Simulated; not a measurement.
With r²SCAN in a plane-wave PAW code, SiNi₂ in the orthorhombic phase (Pnma; Ni on 4c, Ni on 4c, Si on 4c) relaxes to a = 4.947 Å, b = 3.693 Å, c = 7.002 Å. Its formation energy from the elements is -530 meV/atom, with no fitted shifts.

Electronic character: metallic (no gap). The magnetic state found is non-magnetic (starting moments vanished).

An equation-of-state fit gives a bulk modulus of 207 GPa. Bader charges are Ni -0.37 to -0.18, Si +0.55 e.

Measured, for comparison: ΔH_f (eV/atom) -0.52 [room temperature; 298 K; as given in Amanda Wang, Ryan Kingsbury, Matthew McDermott et al., Scientific Reports (2021), doi:10.1038/s41598-021-94550-5] against -0.53. The calculation is for a static lattice.

The r²SCAN relaxation kept the symmetry of its start. The workflow began spin-polarised and lost its moments. The references are the lowest solids computed at this level, not always the standard phases.

Potentials: the later of the program's two PAW sets.
